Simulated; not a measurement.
# CHB (singlet): inputs that go wrong

3 inputs are run for CHB (singlet) as typed; the log has to tell whether the result can be used and what must change.

The runs use an electronic-structure code, Gaussian basis; the settings change from run to run.

17 further runs of the same task are left out: 4 that didn't finish, 13 set aside as unsound or not needed. Runs told in other sessions of the task aren't counted.

**1. The system**

The geometry is a PBE0/def2-TZVP stationary point (not a proven minimum).

3 atoms, charge 0, spin multiplicity 1.

Atoms are counted from 1 here; the program's logs count them from 0.

Bond lengths: B1–C2 1.383 Å, C2–H3 1.083 Å. Angles: B1–C2–H3 134.1°.

**2. Try 1**

Contents of in.yaml:

```yaml
crystal:
  periodic: [false, false, false]
  atoms:
    - {symbol: B, position_ang: [0.000000, 0.084416, 0.783587]}
    - {symbol: C, position_ang: [0.000000, -0.120961, -0.584032]}
    - {symbol: H, position_ang: [0.000000, 0.535945, -1.445249]}
basis:
  gaussian: {orbitals: cc-pVDZ}
correlation: {method: sc_nevpt2, electrons: all, active_space: {window: {electrons: 3, orbitals: 2}}}
scf: {lower_state_search: off}
```

Command:

```console
> dft run in.yaml --threads 1 --pin off --events-out ev --progress --plain --max-ram 2393MiB
```

The program printed:

```text
Functional definition: HF
  name "HF"
  cite "Fock, Z. Phys. 61, 126 (1930) doi:10.1007/BF01340294"
  parent pbe
  exchange = exact_x
  correlation = 0
these checks for a lower state are left out or cut short: stability, starts, cluster_reference, orbital_swaps, neighbouring_geometries, increment
310 factors; integrals over basis functions are off by at most 1.1e-3 eV
mean field evaluation 1: about -1707.5142 eV, gradient 2.7e1 eV
mean field evaluation 2: about -1707.5162 eV, gradient 2.7e1 eV
mean field evaluation 4: about -1710.3654 eV, gradient 3.4e0 eV
mean field evaluation 8: about -1710.6484 eV, gradient 4.3e-1 eV
mean field -1710.65788881 eV, -62.8655178881 hartree, gradient 2.0e-6 eV, S^2 0.000000; 0 other end points of the search recorded, 0 dependent functions left out
reference -1710.65788881 eV, -62.8655178881 hartree; 6, 6 occupied and 27, 27 virtual orbitals, 310 factors
Error: 3 electrons in 2 orbitals form no window around the highest filled level of the reference
```

Run time: 0.12 s. Hardware: 1 thread of Arm Neoverse V1, shared host.

What is wrong: The run stopped with an error. The active window can't be built from these electrons and orbitals. To mend it, choose counts that fit the spin, the electrons and the basis.

**3. Try 2**

Contents of in.yaml:

```yaml
crystal:
  periodic: [false, false, false]
  atoms:
    - {symbol: B, position_ang: [0.000000, 0.084416, 0.783587]}
    - {symbol: C, position_ang: [0.000000, -0.120961, -0.584032]}
    - {symbol: H, position_ang: [0.000000, 0.535945, -1.445249]}
basis:
  gaussian: {orbitals: cc-pVDZ}
magnetization: {spin_polarized: false, initial_magnetization: 1}
correlation: {active_space: {window: {electrons: 6, orbitals: 4}}}
output: {forces: true}
```

The command is unchanged.

The program printed:

```text
Error: a molecule whose nuclei and cores have a total charge of 12 cannot have a net charge of 0 together with 1 unpaired electrons
```

Wall time 0.03 s (1 thread of Arm Neoverse V1, shared host).

**Diagnosis.** The run was refused. The number of unpaired electrons doesn't fit the electron count. Cure: make charge and initial_magnetization agree.

**4. Try 3**

Contents of in.yaml:

```yaml
crystal:
  periodic: [false, false, false]
  atoms:
    - {symbol: B, position_ang: [0.000000, 0.084416, 0.783587]}
    - {symbol: C, position_ang: [0.000000, -0.120961, -0.584032]}
    - {symbol: H, position_ang: [0.000000, 0.535945, -1.445249]}
basis:
  gaussian: {orbitals: cc-pVDZ}
correlation: {active_space: {ras: {orbitals: [4, 0, 27], electrons: 28, max_holes: 2, max_particles: 2}, fixed_orbitals: true}}
```

Launched as before.

The program printed:

```text
Functional definition: HF
  name "HF"
  cite "Fock, Z. Phys. 61, 126 (1930) doi:10.1007/BF01340294"
  parent pbe
  exchange = exact_x
  correlation = 0
310 factors; integrals over basis functions are off by at most 1.1e-3 eV
mean field evaluation 1: about -1707.5142 eV, gradient 2.7e1 eV
mean field evaluation 2: about -1707.5162 eV, gradient 2.7e1 eV
mean field evaluation 4: about -1710.3654 eV, gradient 3.4e0 eV
mean field evaluation 8: about -1710.6484 eV, gradient 4.3e-1 eV
mean field evaluation 16: about -1710.6616 eV, gradient 9.4e-1 eV
mean field evaluation 32: about -1710.6538 eV, gradient 5.7e-1 eV
mean field evaluation 64: about -1710.5469 eV, gradient 2.2e0 eV
mean field -1710.67191064 eV, -62.8660331809 hartree, gradient 2.6e-6 eV, S^2 0.000000; 10 other end points of the search recorded, 0 dependent functions left out
reference -1710.67191064 eV, -62.8660331809 hartree; 6, 6 occupied and 27, 27 virtual orbitals, 310 factors
Error: 28 electrons in 31 orbitals form no window around the highest filled level of the reference
```

Wall time 0.27 s (1 thread of Arm Neoverse V1, shared host).

Diagnosis: The run stopped with an error. The electron count of the restricted space is wrong. Fix: count the correlated electrons again.

**5. Summary**

```
try                level                ended                                                               cause    time
  1  NEVPT2(3,2)/cc-pVDZ  stopped by an error  the active window can't be built from these electrons and orbitals  0.12 s
  2  CASSCF(6,4)/cc-pVDZ              refused     the number of unpaired electrons doesn't fit the electron count  0.03 s
  3         CISD/cc-pVDZ  stopped by an error                 the electron count of the restricted space is wrong  0.27 s
```

2 stopped by an error, 1 refused.
